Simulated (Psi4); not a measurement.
**MP2/def2-TZVP (density fitting, density fitting for correlation, sweep point 2) run of CCl4 (carbon tetrachloride)**

Aim: a single-point energy of CCl4 (carbon tetrachloride). Input form: a Python script.

The calculation is run with Psi4 1.11.

**What is known from experiment.**

Q: Where does the vapour absorb in the ultraviolet?

A: Synchrotron photoabsorption at room temperature, with a resolution of a few meV, finds a weak lowest band at 6.156 eV, which the source links to Jahn–Teller distortion of the first excited state [1]. Stronger maxima follow at 7.06 and 8.93 eV, both assigned to valence transitions, although the second may also contain a 4s Rydberg contribution [1]. Earlier absorption spectra quoted there place the 7.06 eV maximum about 0.02 eV lower or higher [1]. The bands at 9.343 and 9.652 eV are of mixed valence and Rydberg character, the latter being the strongest, and a Rydberg band lies at 10.26 eV [1].

Q: What do the core-level spectra show?

A: Soft X-ray absorption of the gas gives chlorine L₃ peaks at 200.35 eV (2p₃/₂ → 7a₁*), 203.15 eV (2p₃/₂ → 8t₂*) and 203.98 eV (Rydberg), and a carbon K-edge peak at 290.91 eV (1s → 8t₂*) [3]. These are fitted components, assigned with the help of earlier literature [3]. The L₂ partners lie 1.6 eV higher [3], so a calculation without spin–orbit coupling should fall roughly 0.5 eV above the L₃ positions.

Q: What are the vibrational frequencies and the rotational constant?

A: Values quoted from earlier experiments are 218.0 cm⁻¹ for the e bend (ν₂), 309.7 cm⁻¹ for the t₂ bend (ν₄), 456.6 cm⁻¹ for the symmetric stretch (ν₁) and 790.6 cm⁻¹ for the asymmetric stretch (ν₃) [3]. Anharmonicity lowers such fundamentals below the harmonic frequencies, but ν₃ is also pushed upwards by Fermi resonance with ν₁ + ν₄, so it is a poor test of a harmonic calculation. The rotational constant, also quoted, is 0.057 cm⁻¹ [3].

Q: What is known of ionisation and positron binding?

A: The second ionisation energy, for removal of a 7t₂ electron, is 12.27 eV; this is an adiabatic value quoted from earlier photoelectron data [1]. Resonant annihilation in the gas gives a positron binding energy of 55 ± 10 meV, the wide error bar reflecting additional uncertainties in the measurement [2].

Sources

[1] "Symmetry Breaking in the Lowest-Lying Excited-State of CCl4: Valence Shell Spectroscopy in the 5.0–10.8 eV Photon Energy Range" (2024, doi:10.3390/molecules29235619)
[2] "Effect of chlorination on positron binding to hydrocarbons: experiment and theory" (2021, arXiv:2104.05338)
[3] "Measurement of Coherent Vibrational Dynamics with X-ray Transient Absorption Spectroscopy Simultaneously at the Carbon K- and Chlorine L$_{2,3}$- Edges" (2024, arXiv:2405.05437)

The runs below aren't set against these values.

**1. The structure to begin with**

The species is CCl4 (5 atoms), typed as a singlet with charge 0. SMILES: `ClC(Cl)(Cl)Cl`. The shape is that of a GFN2-xTB optimisation.

Bond lengths: Cl1–C2 1.769 Å, C2–Cl3 1.769 Å, C2–Cl4 1.769 Å, C2–Cl5 1.769 Å. Angles: Cl1–C2–Cl3 109.4°, Cl1–C2–Cl4 109.5°, Cl1–C2–Cl5 109.5°, Cl3–C2–Cl4 109.5°, Cl3–C2–Cl5 109.5°, Cl4–C2–Cl5 109.5°.

**2. The energy at MP2/def2-TZVP (density fitting, density fitting for correlation, sweep point 2)**

job.py

```python
import psi4

psi4.set_memory('1600 MB')
psi4.set_num_threads(1)
psi4.set_output_file('run.log', False)

mol = psi4.geometry("""
0 1
Cl    -0.670280     0.147370     1.630230
C     -0.000110     0.000140    -0.000110
Cl     1.447100    -1.016220     0.047530
Cl    -1.202890    -0.736450    -1.067600
Cl     0.426170     1.605160    -0.610050
symmetry c1
""")

psi4.set_options({
    'basis': 'def2-TZVP',
    'scf_type': 'df',
    'num_frozen_docc': 21,
    'soscf': True,
})

energy_value, wavefunction = psi4.energy('mp2', return_wfn=True)
print('E =', round(energy_value, 9))
```

On the command line:

```
$ python job.py
```

run.log:

```text
h
    h
    h

    -----------------------------------------------------------------------

    Memory:     1.5 GiB
    Threads:    1
                ecpint, einsums, f̶o̶r̶t̶e̶, gauxc, gcp, g̶d̶m̶a̶, geometric, g̶p̶u̶_̶d̶f̶c̶c̶,
                i̶n̶t̶e̶g̶r̶a̶t̶o̶r̶x̶x̶, i̶p̶i̶, libefp, m̶d̶i̶, m̶p̶2̶d̶, m̶r̶c̶c̶, ooo,
                o̶p̶e̶n̶f̶e̶r̶m̶i̶o̶n̶p̶s̶i̶4̶, pcmsolver, p̶s̶i̶4̶f̶o̶c̶k̶c̶i̶, p̶s̶i̶x̶a̶s̶,
                p̶y̶e̶i̶n̶s̶u̶m̶s̶, r̶e̶s̶p̶, s̶i̶m̶i̶n̶t̶, s̶n̶s̶m̶p̶2̶,
                v̶2̶r̶d̶m̶_̶c̶a̶s̶s̶c̶f̶

   => Loading Basis Set <=

    Name: DEF2-TZVP
    Role: ORBITAL
    Keyword: BASIS

         ---------------------------------------------------------
                                   SCF
                              RHF Reference
                        1 Threads,   1525 MiB Core
         ---------------------------------------------------------

  ==> Geometry <==

    Molecular point group: c1
    Full point group: C1

    Geometry (in Angstrom), charge = 0, multiplicity = 1:

       Center              X                  Y                   Z               Mass
    ------------   -----------------  -----------------  -----------------  -----------------
         CL          -0.670294333362     0.147391172877     1.630213364168    34.968852682000
         C           -0.000124333362     0.000161172877    -0.000126635832    12.000000000000
         CL           1.447085666638    -1.016198827123     0.047513364168    34.968852682000
         CL          -1.202904333362    -0.736428827123    -1.067616635832    34.968852682000
         CL           0.426155666638     1.605181172877    -0.610066635832    34.968852682000

  Running in c1 symmetry.

  Rotational constants: A =      0.05778  B =      0.05777  C =      0.05776 [cm^-1]
  Rotational constants: A =   1732.22960  B =   1731.86192  C =   1731.61636 [MHz]
  Nuclear repulsion =  439.696964263385098

[... 80 lines left out ...]
   @DF-RHF iter SAD: -1875.92860380747652   -1.87593e+03   0.00000e+00
[... 1 line left out ...]
   @DF-RHF iter   2: -1875.79637157999491   -3.95630e-02   2.53263e-03 ADIIS/DIIS
[... 1 line left out ...]
   @DF-RHF iter   4: -1875.88484139857610   -3.16191e-03   4.30972e-06 SOSCF, nmicro=5
[... 1 line left out ...]
   @DF-RHF iter   6: -1875.88484214835103   -8.34461e-11   7.84353e-10 SOSCF, nmicro=conv
[... 25 lines left out ...]
    Final Occupation by Irrep:
[... 9 lines left out ...]
    Nuclear Repulsion Energy =            439.6969642633850981
[... 1 line left out ...]
    Two-Electron Energy =                1152.4393951353220018
[... 15 lines left out ...]
 Dipole X            :         -0.0003880           -0.0000391           -0.0004271
[... 1 line left out ...]
 Dipole Z            :          0.0000062           -0.0000398           -0.0000335
[... 2 lines left out ...]
 ------------------------------------------------------------------------------------

	total time  =          8 seconds =       0.13 minutes

  //>>>>>>>>>>>>>>>>>>>>>>>>>>>>>>>>>>>//
  //               DFMP2               //
  //<<<<<<<<<<<<<<<<<<<<<<<<<<<<<<<<<<<//

   => Loading Basis Set <=

    Name: (DEF2-TZVP AUX)
    Role: RIFIT
    Keyword: DF_BASIS_MP2

	 --------------------------------------------------------
	                          DF-MP2
	      2nd-Order Density-Fitted Moller-Plesset Theory
	              RMP2 Wavefunction,   1 Threads

	 --------------------------------------------------------

   => Auxiliary Basis Set <=

  Basis Set: (DEF2-TZVP AUX)
    Blend: DEF2-TZVP-RI
    Number of shells: 138
    Number of basis functions: 528
    Number of Cartesian functions: 679
    Spherical Harmonics?: true
    Max angular momentum: 4

	 --------------------------------------------------------
	                 NBF =   179, NAUX =   528
	 --------------------------------------------------------
	   CLASS    FOCC     OCC    AOCC    AVIR     VIR    FVIR
	   PAIRS      21      37      16     142     142       0
	 --------------------------------------------------------

	-----------------------------------------------------------
	 ==================> DF-MP2 Energies <====================
	-----------------------------------------------------------
	 Reference Energy          =   -1875.8848421483510265 [Eh]
	 Singles Energy            =      -0.0000000000000000 [Eh]
	 Same-Spin Energy          =      -0.2393510268453841 [Eh]
	 Opposite-Spin Energy      =      -0.6752582974590214 [Eh]
	 Correlation Energy        =      -0.9146093243044056 [Eh]
	 Total Energy              =   -1876.7994514726553916 [Eh]
	-----------------------------------------------------------
	 ================> DF-SCS-MP2 Energies <==================
	-----------------------------------------------------------
	 SCS Same-Spin Scale       =       0.3333333333333333 [-]
	 SCS Opposite-Spin Scale   =       1.2000000000000000 [-]
	 SCS Same-Spin Energy      =      -0.0797836756151280 [Eh]
	 SCS Opposite-Spin Energy  =      -0.8103099569508257 [Eh]
	 SCS Correlation Energy    =      -0.8900936325659538 [Eh]
	 SCS Total Energy          =   -1876.7749357809170760 [Eh]
	-----------------------------------------------------------

	total time  =          1 seconds =       0.02 minutes
```

Standard output:

```text
E = -1876.799451473
```

Wall time 11 s (1 thread of Intel Xeon Platinum 8259CL at 2.50GHz (Skylake/Cascade Lake), shared host); peak memory 0.39 GiB.

**3. Outcome**

Level: MP2/def2-TZVP (density fitting, density fitting for correlation, sweep point 2), 21 core orbitals frozen.

| quantity | value |
| --- | --- |
| total energy | -1876.79945 Eh |
| HOMO energy (Hartree–Fock orbitals) | -12.50 eV |
| LUMO energy (Hartree–Fock orbitals) | 2.71 eV |
| HOMO–LUMO gap (Hartree–Fock orbitals) | 15.21 eV |
| correlation energy (21 core orbitals frozen) | -914.6 mEh |
